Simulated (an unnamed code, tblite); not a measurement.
# The cluster Ge3+: a ladder of methods and basis sets, part 2 of 2

Aim: run the doublet of the cluster Ge3+ at one geometry on many levels, and compare frontier levels, spin and run time.

unnamed code, Gaussian basis; as each input shows. The steps go on from the part before.

### 10 HSE06-D4/def2-TZVP

The input, in.yaml:

```yaml
crystal:
  periodic: [false, false, false]
  atoms:
    - {symbol: Ge, position_ang: [1.317001, -0.031576, 0.226730]}
    - {symbol: Ge, position_ang: [-0.861847, 0.427544, 1.126105]}
    - {symbol: Ge, position_ang: [-0.455154, -0.395968, -1.352824]}
basis:
  gaussian: {orbitals: def2-TZVP, initial_orbitals: start.molden}
total_charge: 1
magnetization: {spin_polarized: true, initial_magnetization: 1}
hamiltonian: {xc: hse06, dispersion: d4}
scf: {omitted_lower_state_checks: [starts]}
output: {orbitals: {seedname: orbitals}}
```

Run with:

```
$ dft run in.yaml --threads 4 --pin off --events-out ev --progress --plain --max-ram 3916MiB
```

Log (excerpt; [...] marks lines left out):

```text
Functional definition: HSE06
  name "HSE06"
  cite "Heyd, Scuseria & Ernzerhof, J. Chem. Phys. 118, 8207 (2003) doi:10.1063/1.1564060"
  cite "Krukau, Vydrov, Izmaylov & Scuseria, J. Chem. Phys. 125, 224106 (2006) doi:10.1063/1.2404663"
  cite "Heyd & Scuseria, J. Chem. Phys. 120, 7274 (2004) doi:10.1063/1.1668634"
  cite "Ernzerhof & Perdew, J. Chem. Phys. 109, 3313 (1998) doi:10.1063/1.476928"
  cite "Perdew, Burke & Ernzerhof, Phys. Rev. Lett. 77, 3865 (1996) doi:10.1103/PhysRevLett.77.3865"
  parent pbe
[...]
  # The whole range is PBE's own exchange, as in plane waves. The composition of these papers is wPBEh.
[...]
977 factors; integrals over basis functions are off by at most 1.1e-3 eV
62 factors; integrals over basis functions are off by at most 2.3e-6 eV
[...]
mean field -169524.70208296 eV, -6229.9178935786 hartree, gradient 1.2e-5 eV, S^2 1.321894; 0 other end points of the search recorded, 0 dependent functions left out
reference -169524.70211180 eV, -6229.9178946386 hartree; 48, 47 occupied and 96, 97 virtual orbitals, 977 factors
Total energy: -169524.80975207 eV, -6229.9218503453 hartree
Checks for a lower state left out: starts
```

It took 4.7 s on 4 threads of Arm Neoverse V1, shared host.

Report: HOMO -11.45 eV, LUMO -9.83 eV (over both spins); ⟨S²⟩ 1.322 (pure: 0.75). Doubts: spin contamination.

### 11 PBE-D4/def2-SVP

Edit in.yaml of step 10 so:

```diff
@@ -7,6 +7,6 @@
 basis:
-  gaussian: {orbitals: def2-TZVP, initial_orbitals: start.molden}
+  gaussian: {orbitals: def2-SVP, initial_orbitals: start.molden}
 total_charge: 1
 magnetization: {spin_polarized: true, initial_magnetization: 1}
-hamiltonian: {xc: hse06, dispersion: d4}
+hamiltonian: {xc: pbe, dispersion: d4}
 scf: {omitted_lower_state_checks: [starts]}
```

Same command.

Log:

```text
Functional definition: PBE
  name "PBE"
  cite "Perdew, Burke & Ernzerhof, Phys. Rev. Lett. 77, 3865 (1996) doi:10.1103/PhysRevLett.77.3865"
  parent pbe
  parameter kappa = 0.804
  parameter beta = 0.06672455060314922
  exchange = pbe_x(kappa = kappa, mu = beta*pi^2/3)
  correlation = pbe_c(beta = beta)
these checks for a lower state are left out or cut short: starts
1053 factors; their error is unknown
mean field evaluation 1: about -169499.2961 eV, gradient 7.1e0 eV
mean field evaluation 2: about -169499.4575 eV, gradient 2.3e-1 eV
mean field evaluation 4: about -169499.3627 eV, gradient 8.7e-2 eV
mean field evaluation 8: about -169499.3632 eV, gradient 1.8e-5 eV
mean field -169499.36316093 eV, -6228.9867053694 hartree, gradient 1.8e-5 eV, S^2 1.052655; 0 other end points of the search recorded, 0 dependent functions left out
reference -169499.36318795 eV, -6228.9867063624 hartree; 48, 47 occupied and 48, 49 virtual orbitals, 1053 factors
Total energy: -169499.49369606 eV, -6228.9915024471 hartree
Checks for a lower state left out: starts
```

It took 1.5 s on 4 threads of Arm Neoverse V1, shared host.

From the report: HOMO -11.13 eV, LUMO -10.40 eV (over both spins); ⟨S²⟩ 1.053 (pure: 0.75). Doubts: spin contamination.

### 12 PBE0-D4/def2-SVP

Edit in.yaml of step 11 so:

```diff
@@ -10,3 +10,3 @@
 magnetization: {spin_polarized: true, initial_magnetization: 1}
-hamiltonian: {xc: pbe, dispersion: d4}
+hamiltonian: {xc: pbe0, dispersion: d4}
 scf: {omitted_lower_state_checks: [starts]}
```

Same command.

Log (excerpt; [...] marks lines left out):

```text
Functional definition: PBE0
  name "PBE0"
  cite "Adamo & Barone, J. Chem. Phys. 110, 6158 (1999) doi:10.1063/1.478522"
  cite "Perdew, Burke & Ernzerhof, Phys. Rev. Lett. 77, 3865 (1996) doi:10.1103/PhysRevLett.77.3865"
  parent pbe
[...]
941 factors; integrals over basis functions are off by at most 6.1e-4 eV
[...]
mean field -169503.24255165 eV, -6229.1292703487 hartree, gradient 8.6e-6 eV, S^2 1.297746; 0 other end points of the search recorded, 0 dependent functions left out
reference -169503.24257183 eV, -6229.1292710903 hartree; 48, 47 occupied and 48, 49 virtual orbitals, 941 factors
Total energy: -169503.35271618 eV, -6229.1333188207 hartree
Checks for a lower state left out: starts
```

Run time: 2.5 s. Hardware: 4 threads of Arm Neoverse V1, shared host.

From the report: HOMO -11.88 eV, LUMO -9.56 eV (over both spins); ⟨S²⟩ 1.298 (pure: 0.75). Doubts: spin contamination.

### 13 CCSD(T)/def2-TZVPP

The input, in.yaml:

```yaml
crystal:
  periodic: [false, false, false]
  atoms:
    - {symbol: Ge, position_ang: [1.317001, -0.031576, 0.226730]}
    - {symbol: Ge, position_ang: [-0.861847, 0.427544, 1.126105]}
    - {symbol: Ge, position_ang: [-0.455154, -0.395968, -1.352824]}
basis:
  gaussian: {orbitals: def2-TZVPP, initial_orbitals: start.molden}
total_charge: 1
magnetization: {spin_polarized: true, initial_magnetization: 1}
correlation: {method: ccsd_t}
scf: {omitted_lower_state_checks: [starts, cluster_reference]}
output: {orbitals: {seedname: orbitals}}
```

The command is unchanged.

Log (excerpt; [...] marks lines left out):

```text
Functional definition: HF
  name "HF"
  cite "Fock, Z. Phys. 61, 126 (1930) doi:10.1007/BF01340294"
  parent pbe
[...]
977 factors; integrals over basis functions are off by at most 1.1e-3 eV
[...]
mean field -169413.23056888 eV, -6225.8213909943 hartree, gradient 2.5e-6 eV, S^2 1.770753; 0 other end points of the search recorded, 0 dependent functions left out
27 core orbitals not correlated: weight in the atoms' cores, before any rotation towards them, 1.000 or more for the frozen orbitals, at most 0.000 for the correlated occupied ones
reference -169413.23056888 eV, -6225.8213909943 hartree; 21, 20 occupied and 96, 97 virtual orbitals, 977 factors
second order -17.10831923 eV of doubles, -0.00000000 eV of singles
cycle   1  -16.35588961 eV  change    7.5e-1 eV  update   1.3e-1
[...]
cycle  15  -17.23880114 eV  change    5.4e-6 eV  update   9.0e-6
perturbative correction -0.95033725 eV, -0.0349242499 hartree
Total energy: -169431.41970728 eV, -6226.4898295014 hartree
Checks for a lower state left out: starts, cluster_reference
```

Run time: 39 s. Hardware: 4 threads of Arm Neoverse V1, shared host; peak memory 1.4 GiB.

From the report: Hartree-Fock HOMO -13.20 eV, LUMO -5.84 eV (over both spins); ⟨S²⟩ 1.771 (pure: 0.75); T1 0.036. Doubts: spin contamination.

### 14 MP2/def2-TZVP

The input, in.yaml:

```yaml
crystal:
  periodic: [false, false, false]
  atoms:
    - {symbol: Ge, position_ang: [1.317001, -0.031576, 0.226730]}
    - {symbol: Ge, position_ang: [-0.861847, 0.427544, 1.126105]}
    - {symbol: Ge, position_ang: [-0.455154, -0.395968, -1.352824]}
basis:
  gaussian: {orbitals: def2-TZVP, initial_orbitals: start.molden}
total_charge: 1
magnetization: {spin_polarized: true, initial_magnetization: 1}
correlation: {method: mp2}
scf: {omitted_lower_state_checks: [starts]}
output: {orbitals: {seedname: orbitals}}
```

Same command.

Log:

```text
Functional definition: HF
  name "HF"
  cite "Fock, Z. Phys. 61, 126 (1930) doi:10.1007/BF01340294"
  parent pbe
  exchange = exact_x
  correlation = 0
these checks for a lower state are left out or cut short: starts
977 factors; integrals over basis functions are off by at most 1.1e-3 eV
mean field evaluation 1: about -169411.9400 eV, gradient 2.7e1 eV
mean field evaluation 2: about -169412.9708 eV, gradient 1.5e0 eV
mean field evaluation 4: about -169413.2174 eV, gradient 8.9e-1 eV
mean field evaluation 8: about -169413.2306 eV, gradient 9.8e-4 eV
mean field -169413.23056888 eV, -6225.8213909943 hartree, gradient 2.5e-6 eV, S^2 1.770753; 0 other end points of the search recorded, 0 dependent functions left out
27 core orbitals not correlated: weight in the atoms' cores, before any rotation towards them, 1.000 or more for the frozen orbitals, at most 0.000 for the correlated occupied ones
reference -169413.23056888 eV, -6225.8213909943 hartree; 21, 20 occupied and 96, 97 virtual orbitals, 977 factors
second order -17.10831923 eV of doubles, -0.00000000 eV of singles
Total energy: -169430.33888811 eV, -6226.4501101297 hartree
Checks for a lower state left out: starts
```

It took 4.7 s on 4 threads of Arm Neoverse V1, shared host.

Report: Hartree-Fock HOMO -13.20 eV, LUMO -5.84 eV (over both spins); ⟨S²⟩ 1.771 (pure: 0.75). Doubts: spin contamination.

### 15 RPA/def2-TZVP

Edit in.yaml of step 14 so:

```diff
@@ -10,4 +10,4 @@
 magnetization: {spin_polarized: true, initial_magnetization: 1}
-correlation: {method: mp2}
+hamiltonian: {xc: pbe}
+correlation: {method: rpa}
 scf: {omitted_lower_state_checks: [starts]}
-output: {orbitals: {seedname: orbitals}}
```

The command is unchanged.

Log (excerpt; [...] marks lines left out):

```text
Functional definition: PBE
  name "PBE"
  cite "Perdew, Burke & Ernzerhof, Phys. Rev. Lett. 77, 3865 (1996) doi:10.1103/PhysRevLett.77.3865"
  parent pbe
[...]
977 factors; integrals over basis functions are off by at most 1.1e-3 eV
[...]
mean field -169520.74592299 eV, -6229.7725073811 hartree, gradient 3.0e-6 eV, S^2 1.082030; 0 other end points of the search recorded, 0 dependent functions left out
27 core orbitals not correlated: weight in the atoms' cores, before any rotation towards them, 1.000 or more for the frozen orbitals, at most 0.000 for the correlated occupied ones
reference -169411.05259810 eV, -6225.7413520444 hartree; 21, 20 occupied and 96, 97 virtual orbitals, 977 factors
Total energy: -169437.80053243 eV, -6226.7243205005 hartree
Checks for a lower state left out: starts
```

Wall time 3.8 s (4 threads of Arm Neoverse V1, shared host).

From the report: ⟨S²⟩ 1.082 (pure: 0.75). Doubts: spin contamination.

### 16 Levels side by side

| level | functions | HOMO (eV) | LUMO (eV) | gap (eV) | ⟨S²⟩ | time |
| --- | --- | --- | --- | --- | --- | --- |
| LDA/def2-TZVP | 144 | -11.22 | -10.68 | 0.54 | 0.845 | 1.5 s |
| PBE-D4/def2-SVP | 96 | -11.13 | -10.40 | 0.73 | 1.053 | 1.5 s |
| PBE-D4/def2-TZVP | 144 | -11.08 | -10.31 | 0.76 | 1.082 | 2.7 s |
| r2SCAN-D4/def2-TZVP | 144 | -11.37 | -10.04 | 1.33 | 1.397 | 7 s |
| PBE0-D4/def2-SVP | 96 | -11.88 | -9.56 | 2.33 | 1.298 | 2.5 s |
| PBE0-D4/def2-TZVP | 144 | -11.84 | -9.46 | 2.37 | 1.318 | 4.8 s |
| r2SCAN0-D4/def2-TZVP | 144 | -12.04 | -9.25 | 2.79 | 1.486 | 9 s |
| HSE06-D4/def2-TZVP | 144 | -11.45 | -9.83 | 1.63 | 1.322 | 4.7 s |
| LC-ωPBE/def2-TZVP | 144 | -13.95 | -7.25 | 6.70 | 1.521 | 8.5 s |

Energy pieces by basis (eV):

| basis | HF | MP2 correlation | CCSD correlation | (T) | total |
| --- | --- | --- | --- | --- | --- |
| def2-TZVPP | -169413.2306 | -17.1083 | -17.2388 | -0.9503 | -169431.4197 |
| def2-TZVP | -169413.2306 | -17.1083 |  |  | -169430.3389 (MP2) |

### 17 Summary of results

The summary covers parts 1 to 2.

| quantity | value |
| --- | --- |
| gap in def2-TZVP, named functionals, smallest and largest | 0.54 eV (LDA), 6.70 eV (LC-ωPBE) |
| correlation energy, CCSD(T)/def2-TZVPP | -18.19 eV |
| correlation energy, MP2/def2-TZVP | -17.11 eV |
| ⟨S²⟩ in def2-TZVP, named functionals, smallest and largest | 0.845, 1.521 |
| PBE0 total energy, smallest basis above largest | 21.37 eV (def2-SVP, def2-TZVP) |

Over the named functionals in def2-TZVP the gap runs from 0.54 eV (LDA) to 6.70 eV (LC-ωPBE); exact exchange widens it. Over the named functionals in def2-TZVP spin contamination reaches 0.77 (LC-ωPBE), so some levels may describe another state. Notes on CCSD(T)/def2-TZVPP: spin contamination.

The slowest run with a step of its own, CCSD(T)/def2-TZVPP, took 39 s; the quickest functional in def2-TZVP took 1.5 s (shared host).
